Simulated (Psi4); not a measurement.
# CH5N (methylamine) at B3LYP/6-31G(d) (spherical functions)

What is the vertical electron affinity of CH5N (methylamine) at B3LYP/6-31G* (spherical functions)? 

The results are computed with Psi4 1.11.

1 further run of the same task is left out (set aside as unsound or not needed).

**Measured values to compare with.**

NIST CCCBDB quotes, for the gas: dipole moment 1.31 D.

How close the calculation comes is told below.

### 1 The system as given

CH5N: 7 atoms, total charge 0, spin state singlet. SMILES: `CN`. Geometry: relaxed at PBE0-D4/def2-TZVP.

Bond lengths: C1–N2 1.453 Å, C1–H3 1.100 Å, C1–H4 1.092 Å, C1–H5 1.092 Å, N2–H6 1.012 Å, N2–H7 1.012 Å. Angles: C1–N2–H6 110.6°, C1–N2–H7 110.6°, N2–C1–H3 115.4°, N2–C1–H4 109.4°, N2–C1–H5 109.4°, H6–N2–H7 106.7°, H3–C1–H4 107.7°, H3–C1–H5 107.7°, H4–C1–H5 106.9°.

### 2 Energy and gradient at B3LYP/6-31G(d) (spherical functions)

The input, ch5n.xyz:

```xyz
7
CH5N
C     -0.473800    -0.138400    -0.281500
N      0.801600     0.390900     0.170500
H     -0.984400    -0.806400     0.427500
H     -0.327200    -0.690700    -1.212500
H     -1.150500     0.689300    -0.505500
H      1.448000    -0.360600     0.373500
H      0.686300     0.915800     1.027900
```

The input, ch5n.py:

```python
import psi4

psi4.set_memory(1600000000)
psi4.set_num_threads(1)
psi4.core.set_output_file('run.log', False)

with open('ch5n.xyz') as f:
    atoms = ''.join(f.readlines()[2:])
m = psi4.geometry('0 1\n' + atoms + 'symmetry c1')

options = {'basis': '6-31G*', 'puream': True, 'e_convergence': 1e-09, 'd_convergence': 1e-08, 'scf_type': 'pk', 'dft_radial_points': 99, 'dft_spherical_points': 590}
psi4.set_options(options)

energy_value, wavefunction = psi4.gradient("b3lyp", return_wfn=True)
psi4.oeprop(wavefunction, "LOWDIN_CHARGES", "MULLIKEN_CHARGES", "QUADRUPOLE")
print('gradient / Eh bohr^-1')
print(energy_value.np.round(6))
print(f'energy = {wavefunction.energy():.10f} Eh')
for k, v in sorted(psi4.core.scalar_variables().items()):
    print(f'{k:45s} {v:18.10f}')
```

On the command line:

```bash
$ python ch5n.py
```

run.log:

```text
[...]
  Running in c1 symmetry.
[...]
  Nuclear repulsion =   42.140878598199343
[...]
  Multiplicity = 1
[...]
  Nalpha       = 9
  Nbeta        = 9
[...]
    Number of basis functions: 38
[...]
   @RKS iter   1:   -95.60592595041807   -1.92482e-01   1.87055e-02 DIIS/ADIIS
[...]
   @RKS iter  10:   -95.85117452216633   -2.98428e-13   2.18969e-09 DIIS
[...]
    Orbital Energies [Eh]
    ---------------------
    Doubly Occupied:
       1A    -14.297857     2A    -10.188116     3A     -0.870468
       4A     -0.655123     5A     -0.486178     6A     -0.435041
       7A     -0.398117     8A     -0.363553     9A     -0.225192
[...]
  @RKS Final Energy:   -95.85117452216633
   => Energetics <=
    Nuclear Repulsion Energy =             42.1408785981993432
    One-Electron Energy =                -211.8640504055194640
    Two-Electron Energy =                  85.3923603300806064
    DFT Exchange-Correlation Energy =     -11.5203630449268264
    Empirical Dispersion Energy =           0.0000000000000000
    VV10 Nonlocal Energy =                  0.0000000000000000
    Total Energy =                        -95.8511745221663318
[...]
  -Total Gradient:
     Atom            X                  Y                   Z
    ------   -----------------  -----------------  -----------------
       1        0.002178582754     0.001245367839     0.000214246782
       2       -0.003881100445    -0.004869754947     0.004830775795
       3        0.002442371379     0.002204548030    -0.001483064324
       4       -0.000411568645     0.001354564848     0.001881264310
       5        0.001500788506    -0.001831622064     0.000253462046
       6       -0.002580577560     0.003738201074    -0.001438297392
       7        0.000751757679    -0.001841151351    -0.004258391860
[...]
 Multipole Moments:
 ------------------------------------------------------------------------------------
     Multipole            Electronic (a.u.)      Nuclear  (a.u.)        Total (a.u.)
 ------------------------------------------------------------------------------------
 L = 1.  Multiply by 2.5417464519 to convert [e a0] to [Debye]
 Dipole X            :          0.9480421           -1.0956830           -0.1476409
 Dipole Y            :          0.4646870           -0.7749266           -0.3102395
 Dipole Z            :          0.1972030            0.2360722            0.4332752
 Magnitude           :                                                    0.5529681
 L = 2.  Multiply by 1.3450342976 to convert [e a0^2] to [Debye ang]
 Quadrupole XX       :        -47.8966861           37.4964669          -10.4002193
 Quadrupole XY       :        -10.8709095            9.6741715           -1.1967379
[...]
  Mulliken Charges: (a.u.)
   Center  Symbol    Alpha    Beta     Spin     Total
       1     C     3.15249  3.15249  0.00000 -0.30498
       2     N     3.85463  3.85463  0.00000 -0.70926
       3     H     0.44054  0.44054  0.00000  0.11893
       4     H     0.42443  0.42443  0.00000  0.15113
       5     H     0.42442  0.42442  0.00000  0.15115
       6     H     0.35174  0.35174  0.00000  0.29652
       7     H     0.35175  0.35175  0.00000  0.29650
   Total alpha =  9.00000, Total beta =  9.00000, Total charge = -0.00000
  Lowdin Charges: (a.u.)
[...]
```

On the terminal:

```text
gradient / Eh bohr^-1
[[ 0.002179  0.001245  0.000214]
 [-0.003881 -0.00487   0.004831]
 [ 0.002442  0.002205 -0.001483]
 [-0.000412  0.001355  0.001881]
 [ 0.001501 -0.001832  0.000253]
 [-0.002581  0.003738 -0.001438]
 [ 0.000752 -0.001841 -0.004258]]
energy = -95.8511745222 Eh
CURRENT ENERGY                                    -95.8511745222
CURRENT REFERENCE ENERGY                          -95.8511745222
DD SOLVATION ENERGY                                 0.0000000000
DFT FUNCTIONAL TOTAL ENERGY                       -95.8511745222
DFT TOTAL ENERGY                                  -95.8511745222
DFT VV10 ENERGY                                     0.0000000000
DFT XC ENERGY                                     -11.5203630449
GRID ELECTRONS ALPHA                                8.9999998177
GRID ELECTRONS BETA                                 8.9999998177
GRID ELECTRONS TOTAL                               17.9999996354
NUCLEAR REPULSION ENERGY                           42.1408785982
ONE-ELECTRON ENERGY                              -211.8640504055
PCM POLARIZATION ENERGY                             0.0000000000
PE ENERGY                                           0.0000000000
SCF ITERATION ENERGY                              -95.8511745222
SCF ITERATIONS                                     10.0000000000
SCF TOTAL ENERGY                                  -95.8511745222
TWO-ELECTRON ENERGY                                85.3923603301
XC GRID RADIAL POINTS                              99.0000000000
XC GRID SPHERICAL POINTS                          590.0000000000
XC GRID TOTAL POINTS                           387975.0000000000
```

Run time: 7.2 s. Hardware: 1 thread of AMD EPYC 9R45 (Zen 5), shared host; peak memory 0.67 GiB.

### 3 The doublet anion: a single-point energy at UB3LYP/6-31G(d) (spherical functions)

The input, job.json:

```json
{
  "schema_name": "qcschema_input",
  "schema_version": 1,
  "molecule": {
    "schema_name": "qcschema_molecule",
    "schema_version": 2,
    "symbols": ["C", "N", "H", "H", "H", "H", "H"],
    "geometry": [-0.89535224, -0.2615381, -0.5319579, 1.51480446, 0.73869394, 0.3221983, -1.8602464, -1.52387515, 0.80785792, -0.61831839, -1.30523383, -2.29129293, -2.17412991, 1.30258822, -0.95525656, 2.73632343, -0.68143524, 0.70581271, 1.29691904, 1.73061118, 1.94244948],
    "molecular_charge": -1,
    "molecular_multiplicity": 2,
    "fix_symmetry": "c1",
    "fix_com": true,
    "fix_orientation": true
  },
  "driver": "energy",
  "model": {
    "method": "b3lyp",
    "basis": "6-31G*"
  },
  "keywords": {
    "reference": "uks",
    "puream": true,
    "e_convergence": 1e-09,
    "d_convergence": 1e-08,
    "scf_type": "pk",
    "dft_radial_points": 99,
    "dft_spherical_points": 590,
    "maxiter": 200,
    "scf_properties": ["QUADRUPOLE", "WIBERG_LOWDIN_INDICES", "DIPOLE"]
  }
}
```

On the command line:

```bash
$ psi4 --qcschema job.json -n 1 --memory 1600MB
```

stdout:

```text
[...]
  Running in c1 symmetry.
[...]
  Nuclear repulsion =   42.140878610050962
[...]
  Multiplicity = 2
[...]
  Nalpha       = 10
  Nbeta        = 9
[...]
    Number of basis functions: 38
[...]
   @UKS iter   1:   -95.22541918227756    1.88025e-01   2.44511e-02 ADIIS/DIIS
[...]
   @UKS iter  13:   -95.68100278251580   -7.53175e-13   6.66361e-09 DIIS
[...]
   @S^2 Observed:                7.511227540E-01
[...]
    Orbital Energies [Eh]
    ---------------------
    Alpha Occupied:
       1A    -14.025314     2A     -9.945146     3A     -0.613662
       4A     -0.414904     5A     -0.231817     6A     -0.193052
       7A     -0.157758     8A     -0.122268     9A      0.022709
      10A      0.252825
    Alpha Virtual:
      11A      0.337107    12A      0.362414    13A      0.385836
      14A      0.396428    15A      0.471692    16A      0.778918
      17A      0.795405    18A      0.816870    19A      0.980389
      20A      0.984802    21A      1.037460    22A      1.096498
      23A      1.151906    24A      1.159674    25A      1.172038
[...]
  @UKS Final Energy:   -95.68100278251580
   => Energetics <=
    Nuclear Repulsion Energy =             42.1408786100509616
    One-Electron Energy =                -216.1774876676512918
    Two-Electron Energy =                  90.0684097198434728
    DFT Exchange-Correlation Energy =     -11.7128034447589364
    Empirical Dispersion Energy =           0.0000000000000000
    VV10 Nonlocal Energy =                  0.0000000000000000
    Total Energy =                        -95.6810027825158045
[...]
 Multipole Moments:
 ------------------------------------------------------------------------------------
     Multipole            Electronic (a.u.)      Nuclear  (a.u.)        Total (a.u.)
 ------------------------------------------------------------------------------------
 L = 1.  Multiply by 2.5417464519 to convert [e a0] to [Debye]
 Dipole X            :         -5.3766805            4.6120655           -0.7646150
 Dipole Y            :         -3.4647808            3.1242842           -0.3404966
 Dipole Z            :          0.5009377           -0.7267887           -0.2258510
 Magnitude           :                                                    0.8669387
 L = 2.  Multiply by 1.3450342976 to convert [e a0^2] to [Debye ang]
 Quadrupole XX       :        -55.8103075           38.6115017          -17.1988058
 Quadrupole XY       :        -11.2001079           10.4275232           -0.7725847
[...]
```

The result, in JSON:

```text
{
 "driver": "energy",
 "model": {
  "method": "b3lyp",
  "basis": "6-31G*"
 },
 "success": true,
 "return_result": -95.6810027825158,
 "properties": {
  "calcinfo_nbasis": 38,
  "calcinfo_nmo": 38,
  "calcinfo_nalpha": 10,
  "calcinfo_nbeta": 9,
  "calcinfo_natom": 7,
  "nuclear_repulsion_energy": 42.14087861005096,
  "return_energy": -95.6810027825158,
  "scf_one_electron_energy": -216.1774876676513,
  "scf_two_electron_energy": 90.06840971984347,
  "scf_xc_energy": -11.712803444758936,
  "scf_dipole_moment": [-0.7646149594103893, -0.3404966019549396, -0.2258509683872879],
  "scf_total_energy": -95.6810027825158,
  "scf_iterations": 13
 }
}
```

Wall time 12 s (1 thread of AMD EPYC 9R45 (Zen 5), shared host); peak memory 0.66 GiB.

### 4 What came out

At B3LYP/6-31G* (spherical functions):

| quantity | value |
| --- | --- |
| singlet CH5N: total energy | -95.85117 Eh |
| singlet CH5N: dipole moment | 1.41 D |
| singlet CH5N: HOMO energy | -6.13 eV |
| singlet CH5N: LUMO energy | 2.39 eV |
| singlet CH5N: HOMO–LUMO gap | 8.51 eV |
| singlet CH5N: largest force on an atom | 0.405 eV/Å |
| doublet anion: total energy | -95.68100 Eh |
| doublet anion: HOMO energy (highest over α and β) | 6.88 eV |
| doublet anion: LUMO energy (lowest over α and β) | 8.75 eV |
| doublet anion: ⟨S²⟩ | 0.751 |
| vertical electron affinity (to the doublet anion) | -4.631 eV |

In words: The anion lies 4.63 eV (447 kJ/mol) above the neutral: the electron isn't bound at this level, and such a value depends on the basis. Without diffuse functions anions come out too high. The largest force (singlet CH5N) is 0.41 eV/Å: the shape isn't a stationary point for this species at this level. At B3LYP/6-31G*: Experiment gives 1.31 D for the dipole moment (NIST CCCBDB), so the computed value is 0.10 D (7 %) too high. The HOMO (doublet anion) lies at positive energy, 6.88 eV; only total energies tell whether the electron is bound.
